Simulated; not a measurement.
In PBE+D3(BJ) (plane waves, PAW), Na in the bcc (W type) structure (Im-3m) relaxes to a = 4.081 Å.

Electronic character: metallic (no gap).

An equation-of-state fit gives a bulk modulus of 8.9 GPa.

Measured, for comparison: a (Å) 4.214 [static lattice; 0 K; as given in Daniel Mejia-Rodriguez, S. B. Trickey, Physical review. B. (2018), arXiv:1807.09216] against 4.081; B₀ (GPa) 7.9 [static lattice; 0 K; as given in Daniel Mejia-Rodriguez, S. B. Trickey, Physical review. B. (2018), arXiv:1807.09216] against 8.9. The calculation is for a static lattice.

Symmetry was held in the PBE+D3(BJ) relaxation. The pairwise dispersion correction was not fitted to metals.

Potentials: the later of the program's two PAW sets.
